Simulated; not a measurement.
# AlBH2 (triplet): one geometry, many settings at scale of all distances = 1.743

What do other methods and options give for AlBH2 (triplet) at this geometry, and how long do they take?

The runs use an electronic-structure code, Gaussian basis; the settings change from run to run.

14 further runs of the same task are left out: 13 that didn't finish, 1 set aside as unsound or not needed. Runs told in other sessions of the task aren't counted.

**1. The system**

The geometry derives from a PBE0/def2-TZVP stationary point (not a proven minimum). All distances are scaled together.

4 atoms, charge 0, spin multiplicity 3.

Atoms are counted from 1 here; the program's logs count them from 0.

No contacts short enough for the rule that draws bonds.

**2. NEVPT2(2,5)/6-31G**

File in.yaml:

```yaml
crystal:
  periodic: [false, false, false]
  atoms:
    - {symbol: B, position_ang: [0.000000, 0.000000, 2.385969]}
    - {symbol: Al, position_ang: [0.000000, 0.000000, -1.201608]}
    - {symbol: H, position_ang: [0.000000, 1.878278, 3.287166]}
    - {symbol: H, position_ang: [0.000000, -1.878278, 3.287166]}
basis:
  gaussian: {orbitals: 6-31G}
magnetization: {spin_polarized: false, initial_magnetization: 2}
hamiltonian: {pseudopotentials: {relativity: scalar}}
correlation: {method: sc_nevpt2, electrons: outside_noble_gas, active_space: {window: {electrons: 2, orbitals: 5}}}
```

Command:

```
$ dft run in.yaml --threads 1 --pin off --events-out ev --progress --plain --max-ram 2393MiB
```

Standard output (excerpt; [...] marks lines left out):

```text
Functional definition: HF
  name "HF"
  cite "Fock, Z. Phys. 61, 126 (1930) doi:10.1007/BF01340294"
  parent pbe
[...]
328 factors; integrals over basis functions are off by at most 1.7e-4 eV
[...]
mean field -7286.53439927 eV, -267.7752001828 hartree, gradient 2.0e-6 eV, S^2 2.000000; 19 other end points of the search recorded, 0 dependent functions left out
reference -7286.31625408 eV, -267.7671834948 hartree; 11, 9 occupied and 15, 17 virtual orbitals, 328 factors
state -7286.54005424 eV, -267.7754079992 hartree
state -7286.54005424 eV, -267.7754079992 hartree; corrected -7288.48343311 eV, -267.8468258553 hartree
state -7286.34203896 eV, -267.7681310718 hartree
state -7286.34203896 eV, -267.7681310718 hartree; corrected -7288.72013742 eV, -267.8555245784 hartree
state -7286.34203896 eV, -267.7681310718 hartree; corrected -7288.72013742 eV, -267.8555245784 hartree
WARN: 1 active orbitals are nearly empty or full. The corrections depend on them more than the energy does, and are more stable in an active space without them
WARN: the results are in doubt because another end's mean lies 0.198 eV lower, and its corrected mean 0.237 eV higher
Total energy: -7288.72013742 eV, -267.8555245784 hartree
Relativity: scalar
In doubt: another end's mean lies 0.198 eV lower, and its corrected mean 0.237 eV higher
```

It took 6.5 s on 1 thread of Arm Neoverse V1, shared host.

From the report: 8 determinants; active occupations 0.99, 0.99, 0.01, 0.01, 0.00. The program marks this result as in doubt; its last lines say why.

**3. NEVPT2(4,5)/6-31G**

File in.yaml:

```yaml
crystal:
  periodic: [false, false, false]
  atoms:
    - {symbol: B, position_ang: [0.000000, 0.000000, 2.385969]}
    - {symbol: Al, position_ang: [0.000000, 0.000000, -1.201608]}
    - {symbol: H, position_ang: [0.000000, 1.878278, 3.287166]}
    - {symbol: H, position_ang: [0.000000, -1.878278, 3.287166]}
basis:
  gaussian: {orbitals: 6-31G, point_charges: [{charge: 1.00, position_ang: [4.913, -0.568, 0.611]}]}
magnetization: {spin_polarized: false, initial_magnetization: 2}
correlation: {method: sc_nevpt2, electrons: valence, active_space: {window: {electrons: 4, orbitals: 5}, states: [{multiplicity: 3, weights: [0.5, 1, 0.5]}]}}
```

Launched as before.

Standard output (excerpt; [...] marks lines left out):

```text
Functional definition: HF
  name "HF"
  cite "Fock, Z. Phys. 61, 126 (1930) doi:10.1007/BF01340294"
  parent pbe
[...]
555 factors; integrals over basis functions are off by at most 1.4e-7 eV
[...]
mean field -7275.71423066 eV, -267.3775663204 hartree, gradient 5.1e-6 eV, S^2 2.000000; 20 other end points of the search recorded, 0 dependent functions left out
reference -7275.71423066 eV, -267.3775663204 hartree; 11, 9 occupied and 15, 17 virtual orbitals, 555 factors
state -7276.15621753 eV, -267.3938090385 hartree
state -7275.99759481 eV, -267.3879797609 hartree
state -7275.80995519 eV, -267.3810841319 hartree
state -7276.15621753 eV, -267.3938090385 hartree; corrected -7277.89483673 eV, -267.4577021157 hartree
state -7275.99759481 eV, -267.3879797609 hartree; corrected -7277.70937801 eV, -267.4508866335 hartree
state -7275.80995519 eV, -267.3810841319 hartree; corrected -7277.54838595 eV, -267.4449702841 hartree
Total energy: -7277.71549468 eV, -267.4511114167 hartree
```

Wall time 1.4 s (1 thread of Arm Neoverse V1, shared host).

From the report: 100 determinants; active occupations (of the averaged states) 1.92, 1.00, 0.52, 0.28, 0.28.

**4. CASCI(2,8)/6-31G**

File in.yaml:

```yaml
crystal:
  periodic: [false, false, false]
  atoms:
    - {symbol: B, position_ang: [0.000000, 0.000000, 2.385969]}
    - {symbol: Al, position_ang: [0.000000, 0.000000, -1.201608]}
    - {symbol: H, position_ang: [0.000000, 1.878278, 3.287166]}
    - {symbol: H, position_ang: [0.000000, -1.878278, 3.287166]}
basis:
  gaussian: {orbitals: 6-31G}
magnetization: {spin_polarized: false, initial_magnetization: 2}
correlation: {active_space: {window: {electrons: 2, orbitals: 8}, fixed_orbitals: true}}
output: {forces: true}
```

Launched as before.

Standard output (excerpt; [...] marks lines left out):

```text
Functional definition: HF
  name "HF"
  cite "Fock, Z. Phys. 61, 126 (1930) doi:10.1007/BF01340294"
  parent pbe
[...]
328 factors; integrals over basis functions are off by at most 1.7e-4 eV
[...]
mean field -7275.55941093 eV, -267.3718768004 hartree, gradient 4.2e-10 eV, S^2 2.000000; 18 other end points of the search recorded, 0 dependent functions left out
reference -7275.55941093 eV, -267.3718768004 hartree; 11, 9 occupied and 15, 17 virtual orbitals, 328 factors
state -7275.56269256 eV, -267.3719973980 hartree
[...]
WARN: the results are in doubt because the forces break the atoms' symmetry
Total energy: -7275.56269256 eV, -267.3719973980 hartree
Atom 0 at     0.000000     0.000000     2.385969 Å, force     0.000000    -3.027614     1.178304 eV/Å
Atom 1 at     0.000000     0.000000    -1.201608 Å, force    -0.000000    -0.006915     0.022895 eV/Å
Atom 2 at     0.000000     1.878278     3.287166 Å, force     0.000000     0.122622     0.133987 eV/Å
Atom 3 at     0.000000    -1.878278     3.287166 Å, force    -0.000000     2.911907    -1.335186 eV/Å
Dipole moment:    -0.000000     0.244002    -0.233778 e Å
In doubt: the forces break the atoms' symmetry
```

Run time: 1.1 s. Hardware: 1 thread of Arm Neoverse V1, shared host.

From the report: 40 determinants; active occupations 1.00, 1.00, 0.00, 0.00, 0.00, 0.00, 0.00, 0.00. The program marks this result as in doubt; its last lines say why.

**5. CCSDT on ROHF/6-31G**

in.yaml: that of step 4 with these lines changed.

```diff
@@ -10,3 +10,3 @@
 magnetization: {spin_polarized: false, initial_magnetization: 2}
-correlation: {active_space: {window: {electrons: 2, orbitals: 8}, fixed_orbitals: true}}
-output: {forces: true}
+correlation: {method: ccsdt, electrons: outside_noble_gas}
+scf: {lower_state_search: light}
```

Launched as before.

Standard output (excerpt; [...] marks lines left out):

```text
Functional definition: HF
  name "HF"
  cite "Fock, Z. Phys. 61, 126 (1930) doi:10.1007/BF01340294"
  parent pbe
[...]
555 factors; integrals over basis functions are off by at most 1.4e-7 eV
[...]
mean field -7275.55944843 eV, -267.3718781785 hartree, gradient 1.8e-9 eV, S^2 2.000000; 30 other end points of the search recorded, 0 dependent functions left out
[...]
determinant -7275.55944843 eV, -267.3718781785 hartree, with singles and doubles -7279.13537196 eV, -267.5032909443 hartree
determinant -7275.55715707 eV, -267.3717939724 hartree, with singles and doubles -7279.25672163 eV, -267.5077504624 hartree
determinant -7275.43756392 eV, -267.3673990052 hartree, with singles and doubles -7279.10082693 eV, -267.5020214380 hartree
determinant -7275.34397218 eV, -267.3639595725 hartree, with singles and doubles -7279.27945249 eV, -267.5085858062 hartree
[...]
determinant -7275.28695523 eV, -267.3618642382 hartree, with singles and doubles -7279.20422182 eV, -267.5058211302 hartree
determinant -7275.34397218 eV, -267.3639595725 hartree, with singles and doubles -7279.27945269 eV, -267.5085858137 hartree
determinant -7275.34397218 eV, -267.3639595725 hartree, with singles and doubles -7279.27759748 eV, -267.5085176357 hartree
unrestricted determinant -7276.41660009 eV, -267.4033779210 hartree, S^2 2.5461
6 core orbitals not correlated: weight in the atoms' cores, before any rotation towards them, 1.000 or more for the frozen orbitals, at most 0.000 for the correlated occupied ones
reference -7275.34397218 eV, -267.3639595725 hartree; 5, 3 occupied and 15, 17 virtual orbitals, 555 factors
second order -2.29203324 eV of doubles, -0.11912912 eV of singles
cycle   1  -3.22169283 eV  change   -8.0e-1 eV  update   1.3e-1
[...]
cycle  28  -4.16523341 eV  change   -3.4e-7 eV  update   8.7e-7
Total energy: -7279.50920559 eV, -267.5170290770 hartree
```

Run time: 9.5 s. Hardware: 1 thread of Arm Neoverse V1, shared host.

From the report: correlation -4.1652 eV; T1 0.049; largest double amplitude 0.16.

**6. CCSD(T)/def2-SVP**

in.yaml: that of step 5 with these lines changed.

```diff
@@ -8,5 +8,5 @@
 basis:
-  gaussian: {orbitals: 6-31G}
+  gaussian: {orbitals: def2-SVP}
 magnetization: {spin_polarized: false, initial_magnetization: 2}
-correlation: {method: ccsdt, electrons: outside_noble_gas}
-scf: {lower_state_search: light}
+hamiltonian: {xc: {name: PBE}}
+correlation: {method: ccsd_t, electrons: valence}
```

The command is unchanged.

Standard output (excerpt; [...] marks lines left out):

```text
Functional definition: PBE
  name "PBE"
  cite "Perdew, Burke & Ernzerhof, Phys. Rev. Lett. 77, 3865 (1996) doi:10.1103/PhysRevLett.77.3865"
  parent pbe
[...]
404 factors; integrals over basis functions are off by at most 1.4e-3 eV
[...]
mean field -7288.10888549 eV, -267.8330614842 hartree, gradient 2.7e-6 eV, S^2 2.000000; 16 other end points of the search recorded, 0 dependent functions left out
unrestricted determinant -7274.18841257 eV, -267.3214935400 hartree, S^2 2.5776
6 core orbitals not correlated: weight in the atoms' cores, before any rotation towards them, 1.000 or more for the frozen orbitals, at most 0.000 for the correlated occupied ones
reference -7272.13913509 eV, -267.2461839817 hartree; 5, 3 occupied and 31, 33 virtual orbitals, 404 factors
second order -3.94124473 eV of doubles, -0.53912926 eV of singles
cycle   1  -4.58466330 eV  change   -9.5e-1 eV  update   1.2e-1
[...]
cycle  20  -5.65025538 eV  change   -4.0e-7 eV  update   2.1e-6
perturbative correction -0.30953529 eV, -0.0113752121 hartree
WARN: these amplitudes may be one of several solutions (largest doubles amplitude 0.11, level shift 3.76 eV)
Total energy: -7278.09892576 eV, -267.4652022492 hartree
```

It took 11 s on 1 thread of Arm Neoverse V1, shared host.

From the report: correlation -5.9598 eV; T1 0.114; largest double amplitude 0.11. The orbitals are Kohn-Sham ones, so correlation energy and T1 don't compare with those on Hartree-Fock orbitals. The report flags that the cluster equations may have other roots.

(Continued in part 2 of 2.)
